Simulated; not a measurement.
# AlP₂H (singlet): PBE, r2SCAN, PBE0, B3LYP, r2SCAN0, wB97M-V over vertical spin and charge gaps and displaced geometries, cc-pVDZ

How well do these functionals follow the top wave-function level for AlP₂H (singlet) over vertical spin and charge gaps and displaced geometries?

Program: an electronic-structure code, Gaussian basis. Level of theory: cc-pVDZ, all electrons in the functionals. These are calculated values, not measurements.

The runs, in order: PBE, r2SCAN, PBE0, B3LYP, r2SCAN0, wB97M-V, at charge 0, singlet; charge 0, triplet; charge 1, doublet; displaced geometry v1; displaced geometry v2 (not every functional at every point).

18 further runs of the same task are left out: 8 that didn't finish, 10 set aside as unsound or not needed.

## Step 1: The geometry

The geometry is a PBE0/def2-TZVP stationary point (not a proven minimum).

4 atoms, charge 0, spin multiplicity 1.

Atoms are counted from 1 here; the program's logs count them from 0.

Bond lengths: Al1–P2 2.242 Å, Al1–P3 2.242 Å, Al1–H4 1.569 Å, P2–P3 2.095 Å. Angles: P2–Al1–P3 55.7°, P2–Al1–H4 152.1°, P3–Al1–H4 152.1°, Al1–P2–P3 62.1°, Al1–P3–P2 62.1°.

No dispersion term is added; wB97M-V holds VV10 nonlocal correlation. B3LYP takes the VWN-RPA correlation.

The geometry shown and the zero of energy belong to the point charge 0, singlet. The yardstick, UCCSD(T), and other wave-function levels (R restricted, U unrestricted, valence and pair active spaces) come from earlier runs.

## Step 2: PBE, charge 0, singlet

The input, in.yaml:

```yaml
crystal:
  periodic: [false, false, false]
  atoms:
    - {symbol: Al, position_ang: [0.000000, 0.000000, 1.347429]}
    - {symbol: P, position_ang: [0.000000, 1.047438, -0.634337]}
    - {symbol: P, position_ang: [0.000000, -1.047438, -0.634337]}
    - {symbol: H, position_ang: [0.000000, 0.000000, 2.916759]}
basis:
  gaussian: {orbitals: cc-pVDZ}
magnetization: {spin_polarized: true, initial_magnetization: 0}
hamiltonian: {xc: {name: PBE}}
output: {orbitals: {seedname: orbitals}}
```

On the command line:

```
> dft run in.yaml --threads 1 --pin off --events-out ev --progress --plain --max-ram 2393MiB
```

The program printed, shortened:

```text
Functional definition: PBE
  name "PBE"
  cite "Perdew, Burke & Ernzerhof, Phys. Rev. Lett. 77, 3865 (1996) doi:10.1103/PhysRevLett.77.3865"
  parent pbe
[...]
608 factors; integrals over basis functions are off by at most 1.3e-3 eV
[...]
mean field -25177.97623892 eV, -925.2735605351 hartree, gradient 7.1e-6 eV, S^2 0.000000; 4 other end points of the search recorded, 0 dependent functions left out
reference -25177.97627390 eV, -925.2735618207 hartree; 22, 22 occupied and 37, 37 virtual orbitals, 608 factors
Total energy: -25177.97627390 eV, -925.2735618207 hartree
```

Run time: 8 s. Hardware: 1 thread of Intel Xeon at 2.50GHz, shared host.

From the report: ⟨S²⟩ of the determinant 0.000 (pure singlet: 0.00).

## Step 3: PBE, charge 0, triplet

in.yaml: that of step 2 with these lines changed.

```diff
@@ -9,3 +9,3 @@
   gaussian: {orbitals: cc-pVDZ}
-magnetization: {spin_polarized: true, initial_magnetization: 0}
+magnetization: {spin_polarized: true, initial_magnetization: 2}
 hamiltonian: {xc: {name: PBE}}
```

Same command.

The program printed, shortened:

```text
Functional definition: PBE
  name "PBE"
  cite "Perdew, Burke & Ernzerhof, Phys. Rev. Lett. 77, 3865 (1996) doi:10.1103/PhysRevLett.77.3865"
  parent pbe
[...]
608 factors; integrals over basis functions are off by at most 1.3e-3 eV
[...]
mean field -25176.97354854 eV, -925.2367123433 hartree, gradient 1.9e-5 eV, S^2 2.007996; 6 other end points of the search recorded, 0 dependent functions left out
reference -25176.97358409 eV, -925.2367136496 hartree; 23, 21 occupied and 36, 38 virtual orbitals, 608 factors
Total energy: -25176.97358409 eV, -925.2367136496 hartree
```

Run time: 14 s. Hardware: 1 thread of Intel Xeon at 2.50GHz, shared host.

From the report: ⟨S²⟩ of the determinant 2.008 (pure triplet: 2.00).

From charge 0, singlet: +96.7 kJ/mol.

## Step 4: PBE, charge 1, doublet

in.yaml: that of step 3 with these lines changed.

```diff
@@ -9,3 +9,4 @@
   gaussian: {orbitals: cc-pVDZ}
-magnetization: {spin_polarized: true, initial_magnetization: 2}
+total_charge: 1
+magnetization: {spin_polarized: true, initial_magnetization: 1}
 hamiltonian: {xc: {name: PBE}}
```

The command is unchanged.

The program printed, shortened:

```text
Functional definition: PBE
  name "PBE"
  cite "Perdew, Burke & Ernzerhof, Phys. Rev. Lett. 77, 3865 (1996) doi:10.1103/PhysRevLett.77.3865"
  parent pbe
[...]
608 factors; integrals over basis functions are off by at most 1.3e-3 eV
[...]
mean field -25170.16358282 eV, -924.9864507191 hartree, gradient 1.1e-5 eV, S^2 0.753292; 0 other end points of the search recorded, 0 dependent functions left out
reference -25170.16361796 eV, -924.9864520104 hartree; 22, 21 occupied and 37, 38 virtual orbitals, 608 factors
Total energy: -25170.16361796 eV, -924.9864520104 hartree
```

Run time: 4.6 s. Hardware: 1 thread of Intel Xeon at 2.50GHz, shared host.

From the report: ⟨S²⟩ of the determinant 0.753 (pure doublet: 0.75).

From charge 0, singlet: +753.8 kJ/mol.

## Step 5: PBE, displaced geometry v1

The input, in.yaml:

```yaml
crystal:
  periodic: [false, false, false]
  atoms:
    - {symbol: Al, position_ang: [-0.015321, -0.009087, 1.370055]}
    - {symbol: P, position_ang: [-0.016154, 1.022208, -0.622864]}
    - {symbol: P, position_ang: [0.031810, -1.013358, -0.665477]}
    - {symbol: H, position_ang: [-0.070967, -0.028734, 2.915421]}
basis:
  gaussian: {orbitals: cc-pVDZ}
magnetization: {spin_polarized: true, initial_magnetization: 0}
hamiltonian: {xc: {name: PBE}}
output: {orbitals: {seedname: orbitals}}
```

Launched as before.

The program printed, shortened:

```text
Functional definition: PBE
  name "PBE"
  cite "Perdew, Burke & Ernzerhof, Phys. Rev. Lett. 77, 3865 (1996) doi:10.1103/PhysRevLett.77.3865"
  parent pbe
[...]
609 factors; integrals over basis functions are off by at most 1.2e-3 eV
[...]
mean field -25177.88851671 eV, -925.2703368033 hartree, gradient 8.4e-6 eV, S^2 0.000000; 2 other end points of the search recorded, 0 dependent functions left out
reference -25177.88855163 eV, -925.2703380865 hartree; 22, 22 occupied and 37, 37 virtual orbitals, 609 factors
Total energy: -25177.88855163 eV, -925.2703380865 hartree
```

Wall time 9.6 s (1 thread of Intel Xeon at 2.50GHz, shared host).

From the report: ⟨S²⟩ of the determinant 0.000 (pure singlet: 0.00).

From charge 0, singlet: +8.5 kJ/mol.

## Step 6: PBE, displaced geometry v2

The input, in.yaml:

```yaml
crystal:
  periodic: [false, false, false]
  atoms:
    - {symbol: Al, position_ang: [0.087233, 0.006288, 1.342018]}
    - {symbol: P, position_ang: [-0.077641, 1.062100, -0.628154]}
    - {symbol: P, position_ang: [-0.001020, -1.065200, -0.636334]}
    - {symbol: H, position_ang: [0.082088, -0.073032, 2.932976]}
basis:
  gaussian: {orbitals: cc-pVDZ}
magnetization: {spin_polarized: true, initial_magnetization: 0}
hamiltonian: {xc: {name: PBE}}
output: {orbitals: {seedname: orbitals}}
```

The command is unchanged.

The program printed, shortened:

```text
Functional definition: PBE
  name "PBE"
  cite "Perdew, Burke & Ernzerhof, Phys. Rev. Lett. 77, 3865 (1996) doi:10.1103/PhysRevLett.77.3865"
  parent pbe
[...]
608 factors; integrals over basis functions are off by at most 1.3e-3 eV
[...]
mean field -25177.99896744 eV, -925.2743957928 hartree, gradient 2.3e-5 eV, S^2 0.000000; 2 other end points of the search recorded, 0 dependent functions left out
reference -25177.99900251 eV, -925.2743970814 hartree; 22, 22 occupied and 37, 37 virtual orbitals, 608 factors
Total energy: -25177.99900251 eV, -925.2743970814 hartree
```

Wall time 7.5 s (1 thread of Intel Xeon at 2.50GHz, shared host).

From the report: ⟨S²⟩ of the determinant 0.000 (pure singlet: 0.00).

From charge 0, singlet: -2.2 kJ/mol.

## Step 7: r2SCAN, charge 0, singlet

The input, in.yaml:

```yaml
crystal:
  periodic: [false, false, false]
  atoms:
    - {symbol: Al, position_ang: [0.000000, 0.000000, 1.347429]}
    - {symbol: P, position_ang: [0.000000, 1.047438, -0.634337]}
    - {symbol: P, position_ang: [0.000000, -1.047438, -0.634337]}
    - {symbol: H, position_ang: [0.000000, 0.000000, 2.916759]}
basis:
  gaussian: {orbitals: cc-pVDZ}
magnetization: {spin_polarized: true, initial_magnetization: 0}
hamiltonian: {xc: {name: r2SCAN}}
```

Same command.

The program printed, shortened:

```text
Functional definition: r2SCAN
  name "r2SCAN"
  cite "Furness, Kaplan, Ning, Perdew & Sun, J. Phys. Chem. Lett. 11, 8208 (2020) doi:10.1021/acs.jpclett.0c02405"
  cite "Furness, Kaplan, Ning, Perdew & Sun, J. Phys. Chem. Lett. 11, 9248 (2020) doi:10.1021/acs.jpclett.0c03077"
  parent r2scan
[...]
608 factors; integrals over basis functions are off by at most 1.3e-3 eV
[...]
mean field -25188.03865067 eV, -925.6433473464 hartree, gradient 1.3e-5 eV, S^2 0.000000; 5 other end points of the search recorded, 0 dependent functions left out
reference -25188.03866322 eV, -925.6433478075 hartree; 22, 22 occupied and 37, 37 virtual orbitals, 608 factors
Total energy: -25188.03866322 eV, -925.6433478075 hartree
```

It took 17 s on 1 thread of Intel Xeon at 2.50GHz, shared host.

From the report: ⟨S²⟩ of the determinant 0.000 (pure singlet: 0.00).

## Step 8: r2SCAN, charge 0, triplet

in.yaml: that of step 7 with these lines changed.

```diff
@@ -9,3 +9,3 @@
   gaussian: {orbitals: cc-pVDZ}
-magnetization: {spin_polarized: true, initial_magnetization: 0}
+magnetization: {spin_polarized: true, initial_magnetization: 2}
 hamiltonian: {xc: {name: r2SCAN}}
```

Same command.

The program printed, shortened:

```text
Functional definition: r2SCAN
  name "r2SCAN"
  cite "Furness, Kaplan, Ning, Perdew & Sun, J. Phys. Chem. Lett. 11, 8208 (2020) doi:10.1021/acs.jpclett.0c02405"
  cite "Furness, Kaplan, Ning, Perdew & Sun, J. Phys. Chem. Lett. 11, 9248 (2020) doi:10.1021/acs.jpclett.0c03077"
  parent r2scan
[...]
608 factors; integrals over basis functions are off by at most 1.3e-3 eV
[...]
mean field -25187.16070718 eV, -925.6110835181 hartree, gradient 3.9e-5 eV, S^2 2.018032; 0 other end points of the search recorded, 0 dependent functions left out
reference -25187.16071977 eV, -925.6110839808 hartree; 23, 21 occupied and 36, 38 virtual orbitals, 608 factors
Total energy: -25187.16071977 eV, -925.6110839808 hartree
```

Run time: 10 s. Hardware: 1 thread of Intel Xeon at 2.50GHz, shared host.

From the report: ⟨S²⟩ of the determinant 2.018 (pure triplet: 2.00).

From charge 0, singlet: +84.7 kJ/mol.

## Step 9: r2SCAN, charge 1, doublet

in.yaml: that of step 8 with these lines changed.

```diff
@@ -9,3 +9,5 @@
   gaussian: {orbitals: cc-pVDZ}
-magnetization: {spin_polarized: true, initial_magnetization: 2}
+total_charge: 1
+magnetization: {spin_polarized: true, initial_magnetization: 1}
 hamiltonian: {xc: {name: r2SCAN}}
+output: {forces: true}
```

Same command.

The program printed:

```text
Functional definition: r2SCAN
  name "r2SCAN"
  cite "Furness, Kaplan, Ning, Perdew & Sun, J. Phys. Chem. Lett. 11, 8208 (2020) doi:10.1021/acs.jpclett.0c02405"
  cite "Furness, Kaplan, Ning, Perdew & Sun, J. Phys. Chem. Lett. 11, 9248 (2020) doi:10.1021/acs.jpclett.0c03077"
  parent r2scan
  parameter k0 = 0.174
  parameter k1 = 0.065
  parameter a1 = 4.9479
  exchange = r2scan_x(k0 = k0, k1 = k1, a1 = a1)
  correlation = r2scan_c
608 factors; integrals over basis functions are off by at most 1.3e-3 eV
mean field evaluation 1: about -25177.8650 eV, gradient 1.7e1 eV
mean field evaluation 2: about -25178.1563 eV, gradient 1.6e1 eV
mean field evaluation 4: about -25180.1566 eV, gradient 9.2e-1 eV
mean field evaluation 8: about -25180.1604 eV, gradient 1.6e-2 eV
mean field evaluation 16: about -25180.1604 eV, gradient 4.0e-5 eV
mean field -25180.16039942 eV, -925.3538269528 hartree, gradient 3.9e-5 eV, S^2 0.756638; 1 other end points of the search recorded, 0 dependent functions left out
the calculation of the forces begins
reference -25180.16041205 eV, -925.3538274172 hartree; 22, 21 occupied and 37, 38 virtual orbitals, 608 factors
Total energy: -25180.16041205 eV, -925.3538274172 hartree
Atom 0 at     0.000000     0.000000     1.347429 Å, force     0.000000    -0.000000     2.333541 eV/Å
Atom 1 at     0.000000     1.047438    -0.634337 Å, force    -0.000000    -0.682172    -1.098630 eV/Å
Atom 2 at     0.000000    -1.047438    -0.634337 Å, force    -0.000000     0.682172    -1.098630 eV/Å
Atom 3 at     0.000000     0.000000     2.916759 Å, force     0.000000     0.000000    -0.136280 eV/Å
Dipole moment:    -0.000000     0.000000     0.382390 e Å
```

Run time: 12 s. Hardware: 1 thread of Intel Xeon at 2.50GHz, shared host.

From the report: ⟨S²⟩ of the determinant 0.757 (pure doublet: 0.75).

From charge 0, singlet: +760.1 kJ/mol.

## Step 10: r2SCAN, displaced geometry v1

The input, in.yaml:

```yaml
crystal:
  periodic: [false, false, false]
  atoms:
    - {symbol: Al, position_ang: [-0.015321, -0.009087, 1.370055]}
    - {symbol: P, position_ang: [-0.016154, 1.022208, -0.622864]}
    - {symbol: P, position_ang: [0.031810, -1.013358, -0.665477]}
    - {symbol: H, position_ang: [-0.070967, -0.028734, 2.915421]}
basis:
  gaussian: {orbitals: cc-pVDZ}
magnetization: {spin_polarized: true, initial_magnetization: 0}
hamiltonian: {xc: {name: r2SCAN}}
output: {forces: true}
```

Same command.

The program printed, shortened:

```text
Functional definition: r2SCAN
  name "r2SCAN"
  cite "Furness, Kaplan, Ning, Perdew & Sun, J. Phys. Chem. Lett. 11, 8208 (2020) doi:10.1021/acs.jpclett.0c02405"
  cite "Furness, Kaplan, Ning, Perdew & Sun, J. Phys. Chem. Lett. 11, 9248 (2020) doi:10.1021/acs.jpclett.0c03077"
  parent r2scan
[...]
609 factors; integrals over basis functions are off by at most 1.2e-3 eV
[...]
Total energy: -25187.96543848 eV, -925.6406568479 hartree
Atom 0 at    -0.015321    -0.009087     1.370055 Å, force    -0.026538    -0.155330    -0.174886 eV/Å
Atom 1 at    -0.016154     1.022208    -0.622864 Å, force    -0.034853     2.018554    -0.243006 eV/Å
Atom 2 at     0.031810    -1.013358    -0.665477 Å, force     0.051641    -1.848632     0.023962 eV/Å
Atom 3 at    -0.070967    -0.028734     2.915421 Å, force     0.009750    -0.014592     0.393930 eV/Å
Dipole moment:     0.004862    -0.003272     0.389956 e Å
```

Run time: 16 s. Hardware: 1 thread of Intel Xeon at 2.50GHz, shared host.

From the report: ⟨S²⟩ of the determinant 0.000 (pure singlet: 0.00).

From charge 0, singlet: +7.1 kJ/mol.

## Step 11: r2SCAN, displaced geometry v2

The input, in.yaml:

```yaml
crystal:
  periodic: [false, false, false]
  atoms:
    - {symbol: Al, position_ang: [0.087233, 0.006288, 1.342018]}
    - {symbol: P, position_ang: [-0.077641, 1.062100, -0.628154]}
    - {symbol: P, position_ang: [-0.001020, -1.065200, -0.636334]}
    - {symbol: H, position_ang: [0.082088, -0.073032, 2.932976]}
basis:
  gaussian: {orbitals: cc-pVDZ}
magnetization: {spin_polarized: true, initial_magnetization: 0}
hamiltonian: {xc: {name: r2SCAN}}
```

Launched as before.

The program printed, shortened:

```text
Functional definition: r2SCAN
  name "r2SCAN"
  cite "Furness, Kaplan, Ning, Perdew & Sun, J. Phys. Chem. Lett. 11, 8208 (2020) doi:10.1021/acs.jpclett.0c02405"
  cite "Furness, Kaplan, Ning, Perdew & Sun, J. Phys. Chem. Lett. 11, 9248 (2020) doi:10.1021/acs.jpclett.0c03077"
  parent r2scan
[...]
608 factors; integrals over basis functions are off by at most 1.3e-3 eV
[...]
mean field -25188.04607509 eV, -925.6436201886 hartree, gradient 7.5e-6 eV, S^2 0.000000; 3 other end points of the search recorded, 0 dependent functions left out
reference -25188.04608761 eV, -925.6436206488 hartree; 22, 22 occupied and 37, 37 virtual orbitals, 608 factors
Total energy: -25188.04608761 eV, -925.6436206488 hartree
```

Run time: 19 s. Hardware: 1 thread of Intel Xeon at 2.50GHz, shared host.

From the report: ⟨S²⟩ of the determinant 0.000 (pure singlet: 0.00).

From charge 0, singlet: -0.7 kJ/mol.

(Continued in part 2 of 3.)
